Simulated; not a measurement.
# AlH3 (singlet): wB97M-V, B2PLYP, RKS PBE0 over a scan of the distance Al1–H3, cc-pVDZ, part 2 of 3

Gaussian basis; cc-pVDZ, all electrons in the functionals, frozen cores in the correlation of double hybrids and RPA. The steps go on from the part before.

### Step 10. wB97M-V, 3.548 Å

in.yaml

```yaml
crystal:
  periodic: [false, false, false]
  atoms:
    - {symbol: Al, position_ang: [0.033497, -0.056767, 0.000116]}
    - {symbol: H, position_ang: [1.619273, -0.041715, 0.000033]}
    - {symbol: H, position_ang: [-1.769586, 2.998910, -0.006126]}
    - {symbol: H, position_ang: [-0.746356, -1.437612, 0.002989]}
basis:
  gaussian: {orbitals: cc-pVDZ}
magnetization: {spin_polarized: true, initial_magnetization: 0}
hamiltonian: {xc: {name: wB97M-V}}
output: {forces: true, orbitals: {seedname: orbitals}}
```

The run is started by

```sh
> dft run in.yaml --threads 1 --pin off --events-out ev --progress --plain --max-ram 2393MiB
```

Log:

```text
Functional definition: wB97M-V
  name "wB97M-V"
  cite "Mardirossian & Head-Gordon, J. Chem. Phys. 144, 214110 (2016) doi:10.1063/1.4952647"
  cite "Becke, J. Chem. Phys. 107, 8554 (1997) doi:10.1063/1.475007"
  cite "Vydrov & Van Voorhis, J. Chem. Phys. 133, 244103 (2010) doi:10.1063/1.3521275"
  # Of w^i u^j: cxij and so on, Table III.
  parameter omega = 0.3/bohr
  parameter cx = 0.15
  parameter cx01 = 1.007
  parameter cx10 = 0.259
  parameter css00 = 0.443
  parameter css04 = -1.437
  parameter css10 = -4.535
  parameter css20 = -3.390
  parameter css43 = 4.278
  parameter cos00 = 1.000
  parameter cos10 = 1.358
  parameter cos20 = 2.924
  parameter cos21 = -8.812
  parameter cos60 = -1.390
  parameter cos61 = 9.142
  parameter b = 6.0
  parameter c = 0.01
  gx(w, u) = 1 - cx + cx01*u + cx10*w
  gss(w, u) = css00 + css04*u^4 + css10*w + css20*w^2 + css43*w^4*u^3
  gos(w, u) = cos00 + cos10*w + (cos20 + cos21*u)*w^2 + (cos60 + cos61*u)*w^6
  exchange = spin_sum(e_x_unif_sr(omega)*gx(b97_w, b97_u_x)) + cx*exact_x_sr(omega) + exact_x_lr(omega)
  correlation = spin_sum(e_c_pw_mod_same_spin*gss(b97_w, b97_u_same))
      + integral(e_c_pw_mod_opposite_spin*gos(b97_w_opposite, b97_u_opposite)) + vv10(b, c)
309 factors; integrals over basis functions are off by at most 1.1e-3 eV
126 factors; integrals over basis functions are off by at most 5.7e-5 eV
mean field evaluation 1: about -6637.2879 eV, gradient 1.0e1 eV
mean field evaluation 2: about -6637.0584 eV, gradient 1.1e1 eV
mean field evaluation 4: about -6639.4732 eV, gradient 2.1e-1 eV
mean field evaluation 8: about -6639.4724 eV, gradient 4.9e-3 eV
mean field evaluation 16: about -6640.1015 eV, gradient 8.3e-1 eV
mean field evaluation 32: about -6640.1320 eV, gradient 1.6e-2 eV
mean field -6640.13198900 eV, -244.0203497527 hartree, gradient 1.6e-5 eV, S^2 0.853842; 3 other end points of the search recorded, 0 dependent functions left out
the calculation of the forces begins
reference -6640.13203463 eV, -244.0203514296 hartree; 8, 8 occupied and 25, 25 virtual orbitals, 309 factors
Total energy: -6640.13203463 eV, -244.0203514296 hartree
Atom 0 at     0.033497    -0.056767     0.000116 Å, force    -0.274803     0.465708    -0.000951 eV/Å
Atom 1 at     1.619273    -0.041715     0.000033 Å, force     0.173127     0.007402    -0.000021 eV/Å
Atom 2 at    -1.769586     2.998910    -0.006126 Å, force     0.191857    -0.325139     0.000664 eV/Å
Atom 3 at    -0.746356    -1.437612     0.002989 Å, force    -0.090181    -0.147970     0.000308 eV/Å
Dipole moment:     0.034470    -0.058416     0.000119 e Å
```

Wall time 7.5 s (1 thread of Arm Neoverse V2, shared host).

From the report: ⟨S²⟩ of the determinant 0.854 (pure singlet: 0.00). The determinant is far from a pure spin state, so its energy mixes those of several spin states (harmless only where they are near-degenerate, as at dissociation).

From 1.586 Å: +3.720 eV.

### Step 11. wB97M-V, 4.234 Å

in.yaml

```yaml
crystal:
  periodic: [false, false, false]
  atoms:
    - {symbol: Al, position_ang: [0.045208, -0.076613, 0.000157]}
    - {symbol: H, position_ang: [1.630984, -0.061562, 0.000074]}
    - {symbol: H, position_ang: [-2.106498, 3.569873, -0.007292]}
    - {symbol: H, position_ang: [-0.734645, -1.457458, 0.003030]}
basis:
  gaussian: {orbitals: cc-pVDZ}
magnetization: {spin_polarized: true, initial_magnetization: 0}
hamiltonian: {xc: {name: wB97M-V}}
output: {orbitals: {seedname: orbitals}}
```

Same command.

Log, shortened:

```text
Functional definition: wB97M-V
  name "wB97M-V"
  cite "Mardirossian & Head-Gordon, J. Chem. Phys. 144, 214110 (2016) doi:10.1063/1.4952647"
  cite "Becke, J. Chem. Phys. 107, 8554 (1997) doi:10.1063/1.475007"
  cite "Vydrov & Van Voorhis, J. Chem. Phys. 133, 244103 (2010) doi:10.1063/1.3521275"
  # Of w^i u^j: cxij and so on, Table III.
[...]
  gx(w, u) = 1 - cx + cx01*u + cx10*w
[...]
310 factors; integrals over basis functions are off by at most 1.1e-3 eV
126 factors; integrals over basis functions are off by at most 8.9e-5 eV
[...]
mean field -6640.01531656 eV, -244.0160621196 hartree, gradient 3.4e-5 eV, S^2 0.981131; 3 other end points of the search recorded, 0 dependent functions left out
reference -6640.01536391 eV, -244.0160638595 hartree; 8, 8 occupied and 25, 25 virtual orbitals, 310 factors
Total energy: -6640.01536391 eV, -244.0160638595 hartree
```

Run time: 11 s. Hardware: 1 thread of Arm Neoverse V2, shared host.

From the report: ⟨S²⟩ of the determinant 0.981 (pure singlet: 0.00). The determinant is far from a pure spin state, so its energy mixes those of several spin states (harmless only where they are near-degenerate, as at dissociation).

From 1.586 Å: +3.837 eV.

### Step 12. wB97M-V, 5.462 Å

in.yaml

```yaml
crystal:
  periodic: [false, false, false]
  atoms:
    - {symbol: Al, position_ang: [0.066171, -0.112140, 0.000229]}
    - {symbol: H, position_ang: [1.651947, -0.097089, 0.000146]}
    - {symbol: H, position_ang: [-2.709601, 4.591948, -0.009380]}
    - {symbol: H, position_ang: [-0.713682, -1.492985, 0.003102]}
basis:
  gaussian: {orbitals: cc-pVDZ}
magnetization: {spin_polarized: true, initial_magnetization: 0}
hamiltonian: {xc: {name: wB97M-V}}
output: {orbitals: {seedname: orbitals}}
```

Same command.

Log, shortened:

```text
Functional definition: wB97M-V
  name "wB97M-V"
  cite "Mardirossian & Head-Gordon, J. Chem. Phys. 144, 214110 (2016) doi:10.1063/1.4952647"
  cite "Becke, J. Chem. Phys. 107, 8554 (1997) doi:10.1063/1.475007"
  cite "Vydrov & Van Voorhis, J. Chem. Phys. 133, 244103 (2010) doi:10.1063/1.3521275"
  # Of w^i u^j: cxij and so on, Table III.
[...]
  gx(w, u) = 1 - cx + cx01*u + cx10*w
[...]
309 factors; integrals over basis functions are off by at most 1.1e-3 eV
126 factors; integrals over basis functions are off by at most 1.2e-4 eV
[...]
mean field -6640.00305406 eV, -244.0156114811 hartree, gradient 3.7e-5 eV, S^2 1.000205; 3 other end points of the search recorded, 0 dependent functions left out
reference -6640.00310410 eV, -244.0156133201 hartree; 8, 8 occupied and 25, 25 virtual orbitals, 309 factors
Total energy: -6640.00310410 eV, -244.0156133201 hartree
```

Run time: 7.5 s. Hardware: 1 thread of Arm Neoverse V2, shared host.

From the report: ⟨S²⟩ of the determinant 1.000 (pure singlet: 0.00). The determinant is far from a pure spin state, so its energy mixes those of several spin states (harmless only where they are near-degenerate, as at dissociation).

From 1.586 Å: +3.849 eV.

### Step 13. B2PLYP, 1.280 Å

in.yaml

```yaml
crystal:
  periodic: [false, false, false]
  atoms:
    - {symbol: Al, position_ang: [-0.005221, 0.008848, -0.000018]}
    - {symbol: H, position_ang: [1.580555, 0.023899, -0.000101]}
    - {symbol: H, position_ang: [-0.655713, 1.111235, -0.002270]}
    - {symbol: H, position_ang: [-0.785074, -1.371997, 0.002855]}
basis:
  gaussian: {orbitals: cc-pVDZ}
hamiltonian: {xc: {name: B2PLYP}}
correlation: {electrons: outside_noble_gas}
```

Same command.

Log, shortened:

```text
Functional definition: B2PLYP
  name "B2PLYP"
  cite "Grimme, J. Chem. Phys. 124, 034108 (2006) doi:10.1063/1.2148954"
  cite "Becke, Phys. Rev. A 38, 3098 (1988) doi:10.1103/PhysRevA.38.3098"
  cite "Lee, Yang & Parr, Phys. Rev. B 37, 785 (1988) doi:10.1103/PhysRevB.37.785"
[...]
308 factors; integrals over basis functions are off by at most 1.2e-3 eV
[...]
mean field -6639.62566425 eV, -244.0017426614 hartree, gradient 1.4e-6 eV, S^2 0.000000; 0 other end points of the search recorded, 0 dependent functions left out
5 core orbitals not correlated: weight in the atoms' cores, before any rotation towards them, 1.000 or more for the frozen orbitals, at most 0.000 for the correlated occupied ones
reference -6639.62580361 eV, -244.0017477826 hartree; 3, 3 occupied and 25, 25 virtual orbitals, 308 factors
second order -2.59756679 eV of doubles, -0.00000000 eV of singles
Total energy: -6640.32714664 eV, -244.0275216637 hartree
```

Wall time 0.48 s (1 thread of Arm Neoverse V2, shared host).

### Step 14. B2PLYP, 1.437 Å

in.yaml

```yaml
crystal:
  periodic: [false, false, false]
  atoms:
    - {symbol: Al, position_ang: [-0.002541, 0.004306, -0.000009]}
    - {symbol: H, position_ang: [1.583235, 0.019357, -0.000092]}
    - {symbol: H, position_ang: [-0.732820, 1.241907, -0.002537]}
    - {symbol: H, position_ang: [-0.782395, -1.376538, 0.002864]}
basis:
  gaussian: {orbitals: cc-pVDZ}
hamiltonian: {xc: {name: B2PLYP}}
correlation: {electrons: outside_noble_gas}
```

Same command.

Log, shortened:

```text
Functional definition: B2PLYP
  name "B2PLYP"
  cite "Grimme, J. Chem. Phys. 124, 034108 (2006) doi:10.1063/1.2148954"
  cite "Becke, Phys. Rev. A 38, 3098 (1988) doi:10.1103/PhysRevA.38.3098"
  cite "Lee, Yang & Parr, Phys. Rev. B 37, 785 (1988) doi:10.1103/PhysRevB.37.785"
[...]
308 factors; integrals over basis functions are off by at most 1.1e-3 eV
[...]
mean field -6640.40017746 eV, -244.0302054967 hartree, gradient 1.3e-6 eV, S^2 0.000000; 0 other end points of the search recorded, 0 dependent functions left out
5 core orbitals not correlated: weight in the atoms' cores, before any rotation towards them, 1.000 or more for the frozen orbitals, at most 0.000 for the correlated occupied ones
reference -6640.40031721 eV, -244.0302106325 hartree; 3, 3 occupied and 25, 25 virtual orbitals, 308 factors
second order -2.58940660 eV of doubles, -0.00000000 eV of singles
Total energy: -6641.09945699 eV, -244.0559035456 hartree
```

Run time: 0.48 s. Hardware: 1 thread of Arm Neoverse V2, shared host.

### Step 15. B2PLYP, 1.586 Å

in.yaml

```yaml
crystal:
  periodic: [false, false, false]
  atoms:
    - {symbol: Al, position_ang: [0.000000, 0.000000, 0.000000]}
    - {symbol: H, position_ang: [1.585776, 0.015051, -0.000083]}
    - {symbol: H, position_ang: [-0.805923, 1.365794, -0.002790]}
    - {symbol: H, position_ang: [-0.779853, -1.380845, 0.002873]}
basis:
  gaussian: {orbitals: cc-pVDZ}
hamiltonian: {xc: {name: B2PLYP}}
correlation: {electrons: outside_noble_gas}
```

The command is unchanged.

Log, shortened:

```text
Functional definition: B2PLYP
  name "B2PLYP"
  cite "Grimme, J. Chem. Phys. 124, 034108 (2006) doi:10.1063/1.2148954"
  cite "Becke, Phys. Rev. A 38, 3098 (1988) doi:10.1103/PhysRevA.38.3098"
  cite "Lee, Yang & Parr, Phys. Rev. B 37, 785 (1988) doi:10.1103/PhysRevB.37.785"
[...]
308 factors; integrals over basis functions are off by at most 1.0e-3 eV
[...]
mean field -6640.57936484 eV, -244.0367905114 hartree, gradient 5.7e-6 eV, S^2 0.000000; 0 other end points of the search recorded, 0 dependent functions left out
5 core orbitals not correlated: weight in the atoms' cores, before any rotation towards them, 1.000 or more for the frozen orbitals, at most 0.000 for the correlated occupied ones
reference -6640.57950438 eV, -244.0367956395 hartree; 3, 3 occupied and 25, 25 virtual orbitals, 308 factors
second order -2.59291450 eV of doubles, -0.00000000 eV of singles
Total energy: -6641.27959130 eV, -244.0625233591 hartree
```

Wall time 0.48 s (1 thread of Arm Neoverse V2, shared host).

### Step 16. B2PLYP, 1.725 Å

in.yaml

```yaml
crystal:
  periodic: [false, false, false]
  atoms:
    - {symbol: Al, position_ang: [0.002376, -0.004026, 0.000008]}
    - {symbol: H, position_ang: [1.588151, 0.011026, -0.000075]}
    - {symbol: H, position_ang: [-0.874265, 1.481611, -0.003027]}
    - {symbol: H, position_ang: [-0.777477, -1.384871, 0.002881]}
basis:
  gaussian: {orbitals: cc-pVDZ}
hamiltonian: {xc: {name: B2PLYP}}
correlation: {electrons: outside_noble_gas}
```

Launched as before.

Log, shortened:

```text
Functional definition: B2PLYP
  name "B2PLYP"
  cite "Grimme, J. Chem. Phys. 124, 034108 (2006) doi:10.1063/1.2148954"
  cite "Becke, Phys. Rev. A 38, 3098 (1988) doi:10.1103/PhysRevA.38.3098"
  cite "Lee, Yang & Parr, Phys. Rev. B 37, 785 (1988) doi:10.1103/PhysRevB.37.785"
[...]
308 factors; integrals over basis functions are off by at most 1.0e-3 eV
[...]
mean field -6640.46786281 eV, -244.0326928874 hartree, gradient 1.4e-6 eV, S^2 0.000000; 0 other end points of the search recorded, 0 dependent functions left out
5 core orbitals not correlated: weight in the atoms' cores, before any rotation towards them, 1.000 or more for the frozen orbitals, at most 0.000 for the correlated occupied ones
reference -6640.46800226 eV, -244.0326980123 hartree; 3, 3 occupied and 25, 25 virtual orbitals, 308 factors
second order -2.60579093 eV of doubles, -0.00000000 eV of singles
Total energy: -6641.17156581 eV, -244.0585534959 hartree
```

Run time: 0.48 s. Hardware: 1 thread of Arm Neoverse V2, shared host.

From 1.586 Å: +0.108 eV.

### Step 17. B2PLYP, 1.891 Å

in.yaml

```yaml
crystal:
  periodic: [false, false, false]
  atoms:
    - {symbol: Al, position_ang: [0.005209, -0.008828, 0.000018]}
    - {symbol: H, position_ang: [1.590985, 0.006223, -0.000065]}
    - {symbol: H, position_ang: [-0.955791, 1.619775, -0.003309]}
    - {symbol: H, position_ang: [-0.774643, -1.389673, 0.002891]}
basis:
  gaussian: {orbitals: cc-pVDZ}
hamiltonian: {xc: {name: B2PLYP}}
correlation: {electrons: outside_noble_gas}
```

The command is unchanged.

Log, shortened:

```text
Functional definition: B2PLYP
  name "B2PLYP"
  cite "Grimme, J. Chem. Phys. 124, 034108 (2006) doi:10.1063/1.2148954"
  cite "Becke, Phys. Rev. A 38, 3098 (1988) doi:10.1103/PhysRevA.38.3098"
  cite "Lee, Yang & Parr, Phys. Rev. B 37, 785 (1988) doi:10.1103/PhysRevB.37.785"
[...]
308 factors; integrals over basis functions are off by at most 1.4e-3 eV
[...]
mean field -6640.13865874 eV, -244.0205948611 hartree, gradient 1.8e-6 eV, S^2 0.000000; 0 other end points of the search recorded, 0 dependent functions left out
5 core orbitals not correlated: weight in the atoms' cores, before any rotation towards them, 1.000 or more for the frozen orbitals, at most 0.000 for the correlated occupied ones
reference -6640.13879873 eV, -244.0206000056 hartree; 3, 3 occupied and 25, 25 virtual orbitals, 308 factors
second order -2.63263289 eV of doubles, -0.00000000 eV of singles
Total energy: -6640.84960961 eV, -244.0467218237 hartree
```

It took 0.48 s on 1 thread of Arm Neoverse V2, shared host.

From 1.586 Å: +0.430 eV.

### Step 18. B2PLYP, 2.185 Å

in.yaml

```yaml
crystal:
  periodic: [false, false, false]
  atoms:
    - {symbol: Al, position_ang: [0.010228, -0.017334, 0.000035]}
    - {symbol: H, position_ang: [1.596004, -0.002283, -0.000048]}
    - {symbol: H, position_ang: [-1.100182, 1.864473, -0.003809]}
    - {symbol: H, position_ang: [-0.769625, -1.398179, 0.002908]}
basis:
  gaussian: {orbitals: cc-pVDZ}
hamiltonian: {xc: {name: B2PLYP}}
correlation: {electrons: outside_noble_gas}
```

Same command.

Log, shortened:

```text
Functional definition: B2PLYP
  name "B2PLYP"
  cite "Grimme, J. Chem. Phys. 124, 034108 (2006) doi:10.1063/1.2148954"
  cite "Becke, Phys. Rev. A 38, 3098 (1988) doi:10.1103/PhysRevA.38.3098"
  cite "Lee, Yang & Parr, Phys. Rev. B 37, 785 (1988) doi:10.1103/PhysRevB.37.785"
[...]
308 factors; integrals over basis functions are off by at most 1.5e-3 eV
[...]
mean field -6639.33530357 eV, -243.9910721029 hartree, gradient 4.5e-6 eV, S^2 0.000000; 0 other end points of the search recorded, 0 dependent functions left out
5 core orbitals not correlated: weight in the atoms' cores, before any rotation towards them, 1.000 or more for the frozen orbitals, at most 0.000 for the correlated occupied ones
reference -6639.33544571 eV, -243.9910773267 hartree; 3, 3 occupied and 25, 25 virtual orbitals, 308 factors
second order -2.71150593 eV of doubles, -0.00000000 eV of singles
Total energy: -6640.06755231 eV, -244.0179817480 hartree
```

Run time: 0.48 s. Hardware: 1 thread of Arm Neoverse V2, shared host.

From 1.586 Å: +1.212 eV.

(Continued in part 3 of 3.)
